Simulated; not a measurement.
**B2Si+ (doublet): correlated methods under varied settings**

What do other methods and options give for B2Si+ (doublet) at this geometry, and how long do they take?

The runs use an electronic-structure code, Gaussian basis; the settings change from run to run.

23 further runs of the same task are left out: 12 that didn't finish, 11 set aside as unsound or not needed. Runs told in other sessions of the task aren't counted.

## (1) The geometry

The geometry is a PBE0/def2-TZVP stationary point (not a proven minimum) of the parent state, kept for this charge and spin.

3 atoms, charge 1, spin multiplicity 2.

Atoms are counted from 1 here; the program's logs count them from 0.

Bond lengths: B1–B2 1.543 Å, B2–Si3 1.871 Å. Angles: B1–B2–Si3 180.0°.

## (2) HF (ROHF)/cc-pVDZ

Contents of in.yaml:

```yaml
crystal:
  periodic: [false, false, false]
  atoms:
    - {symbol: B, position_ang: [0.000000, 0.000000, -1.652467]}
    - {symbol: B, position_ang: [0.000000, 0.000000, -0.109467]}
    - {symbol: Si, position_ang: [0.000000, 0.000000, 1.761933]}
basis:
  gaussian: {orbitals: cc-pVDZ}
total_charge: 1
magnetization: {spin_polarized: false, initial_magnetization: 1}
hamiltonian: {xc: hf}
scf: {lower_state_search: full}
output: {forces: true, orbitals: {seedname: orbitals}}
```

Started as:

```bash
$ dft run in.yaml --threads 1 --pin off --events-out ev --progress --plain --max-ram 2393MiB
```

The program printed (excerpt; [...] marks lines left out):

```text
Functional definition: HF
  name "HF"
  cite "Fock, Z. Phys. 61, 126 (1930) doi:10.1007/BF01340294"
  parent pbe
[...]
451 factors; integrals over basis functions are off by at most 1.3e-3 eV
[...]
mean field -9191.42040605 eV, -337.7784697537 hartree, gradient 8.4e-6 eV, S^2 0.750000; 10 other end points of the search recorded, 0 dependent functions left out
[...]
reference -9191.42040605 eV, -337.7784697537 hartree; 12, 11 occupied and 34, 35 virtual orbitals, 451 factors
Total energy: -9191.42040605 eV, -337.7784697537 hartree
Atom 0 at     0.000000     0.000000    -1.652467 Å, force    -0.000000     0.000000    -1.713093 eV/Å
Atom 1 at     0.000000     0.000000    -0.109467 Å, force     0.000000     0.000000    -0.041883 eV/Å
Atom 2 at     0.000000     0.000000     1.761933 Å, force    -0.000000    -0.000000     1.754976 eV/Å
Dipole moment:     0.000000    -0.000000    -0.478127 e Å
```

Run time: 1.6 s. Hardware: 1 thread of Arm Neoverse V1, shared host.

## (3) BCCD on ROHF/6-31++G**

Contents of in.yaml:

```yaml
crystal:
  periodic: [false, false, false]
  atoms:
    - {symbol: B, position_ang: [0.000000, 0.000000, -1.652467]}
    - {symbol: B, position_ang: [0.000000, 0.000000, -0.109467]}
    - {symbol: Si, position_ang: [0.000000, 0.000000, 1.761933]}
basis:
  gaussian: {orbitals: "6-31++G**"}
total_charge: 1
magnetization: {spin_polarized: false, initial_magnetization: 1}
correlation: {method: bccd, electrons: outside_noble_gas}
output: {forces: true}
```

The command is unchanged.

The program printed (excerpt; [...] marks lines left out):

```text
Functional definition: HF
  name "HF"
  cite "Fock, Z. Phys. 61, 126 (1930) doi:10.1007/BF01340294"
  parent pbe
[...]
519 factors; integrals over basis functions are off by at most 1.0e-3 eV
[...]
mean field -9190.92978796 eV, -337.7604398714 hartree, gradient 2.2e-6 eV, S^2 0.750000; 14 other end points of the search recorded, 0 dependent functions left out
[...]
determinant -9190.92978796 eV, -337.7604398714 hartree, with singles and doubles -9196.41011484 eV, -337.9618381698 hartree
determinant -9189.58982461 eV, -337.7111971268 hartree, with singles and doubles -9196.01422616 eV, -337.9472895290 hartree
determinant -9189.58982461 eV, -337.7111971268 hartree, with singles and doubles -9196.01071769 eV, -337.9471605953 hartree
determinant -9189.36915539 eV, -337.7030876823 hartree, with singles and doubles -9195.05568303 eV, -337.9120637188 hartree
[...]
unrestricted determinant -9191.98236473 eV, -337.7991213545 hartree, S^2 1.7704
7 core orbitals not correlated: weight in the atoms' cores, before any rotation towards them, 1.000 or more for the frozen orbitals, at most 0.000 for the correlated occupied ones
reference -9190.92978796 eV, -337.7604398714 hartree; 5, 4 occupied and 49, 50 virtual orbitals, 519 factors
second order -4.29878443 eV of doubles, -0.02586669 eV of singles
cycle   1  -5.47657726 eV  change    2.5e-3 eV  update   1.3e-2
[...]
cycle  22  -5.47698231 eV  change   -1.5e-7 eV  update   9.1e-7
[...]
Total energy: -9196.40677027 eV, -337.9617152590 hartree
Atom 0 at     0.000000     0.000000    -1.652467 Å, force     0.000000    -0.000000    -1.802593 eV/Å
Atom 1 at     0.000000     0.000000    -0.109467 Å, force    -0.000000     0.000000     0.046377 eV/Å
Atom 2 at     0.000000     0.000000     1.761933 Å, force    -0.000000     0.000000     1.756216 eV/Å
Dipole moment:    -0.000000     0.000000    -0.337630 e Å
```

It took 31 s on 1 thread of Arm Neoverse V1, shared host; peak memory 0.3 GiB.

From the report: correlation -5.4770 eV; largest double amplitude 0.13.

## (4) CCSDT(Q)/B on ROHF/STO-3G

in.yaml, as its differences from that of step 3:

```diff
@@ -7,6 +7,7 @@
 basis:
-  gaussian: {orbitals: "6-31++G**"}
+  gaussian: {orbitals: STO-3G}
 total_charge: 1
 magnetization: {spin_polarized: false, initial_magnetization: 1}
-correlation: {method: bccd, electrons: outside_noble_gas}
-output: {forces: true}
+correlation: {method: ccsdt_q_b, electrons: all}
+accuracy: high
+scf: {lower_state_search: full}
```

Same command.

The program printed (excerpt; [...] marks lines left out):

```text
Functional definition: HF
  name "HF"
  cite "Fock, Z. Phys. 61, 126 (1930) doi:10.1007/BF01340294"
  parent pbe
[...]
324 factors; integrals over basis functions are off by at most 1.4e-8 eV
[...]
mean field -9084.90295561 eV, -333.8640256503 hartree, gradient 4.1e-8 eV, S^2 0.750000; 18 other end points of the search recorded, 0 dependent functions left out
[...]
determinant -9084.90295561 eV, -333.8640256503 hartree, with singles and doubles -9088.47414801 eV, -333.9952645503 hartree
determinant -9083.26484714 eV, -333.8038262744 hartree, with singles and doubles -9087.74844773 eV, -333.9685955570 hartree
determinant -9083.26484714 eV, -333.8038262744 hartree, with singles and doubles -9087.74838648 eV, -333.9685933060 hartree
determinant -9083.12347005 eV, -333.7986307622 hartree, with singles and doubles -9086.62192049 eV, -333.9271964444 hartree
determinant -9082.84939942 eV, -333.7885588522 hartree, with singles and doubles -9087.73512105 eV, -333.9681058105 hartree
determinant -9080.71180526 eV, -333.7100037159 hartree, with singles and doubles -9085.25553035 eV, -333.8769825328 hartree
determinant -9084.90295561 eV, -333.8640256503 hartree, with singles and doubles -9088.47701980 eV, -333.9953700865 hartree
determinant -9083.26484714 eV, -333.8038262744 hartree, with singles and doubles -9088.17780072 eV, -333.9843739882 hartree
unrestricted determinant -9085.88323213 eV, -333.9000501479 hartree, S^2 1.7505
reference -9084.90295561 eV, -333.8640256503 hartree; 12, 11 occupied and 7, 8 virtual orbitals, 324 factors
second order -2.55882421 eV of doubles, -0.02225676 eV of singles
cycle   1  -3.10283178 eV  change   -5.2e-1 eV  update   1.0e-1
[...]
cycle  71  -3.82559423 eV  change  -8.5e-11 eV  update  5.1e-10
perturbative correction -0.03725300 eV, -0.0013690227 hartree
Total energy: -9088.76580285 eV, -334.0059826680 hartree
```

Wall time 26 s (1 thread of Arm Neoverse V1, shared host); peak memory 0.59 GiB.

From the report: correlation -3.8628 eV; T1 0.025; largest double amplitude 0.43.

## (5) The runs in one table

| level | correlated | functions | energy (eV) | time |
| --- | --- | --- | --- | --- |
| HF (ROHF)/cc-pVDZ |  | 46 | -9191.4204 | 1.6 s |
| BCCD on ROHF/6-31++G** | outside noble gas | 61 | -9196.4068 | 31 s |
| CCSDT(Q)/B on ROHF/STO-3G | all | 19 | -9088.7658 | 26 s |

## (6) Summary of results

| quantity | value |
| --- | --- |
| runs | 3 |
| quickest | HF (ROHF)/cc-pVDZ, 1.6 s |
| slowest | BCCD on ROHF/6-31++G**, 31 s |

In words: Total energies in different bases, with other cores or another treatment of relativity can't be set against each other. BCCD on ROHF/6-31++G** took 19 times as long as HF (ROHF)/cc-pVDZ; the jobs differ in more than the method.
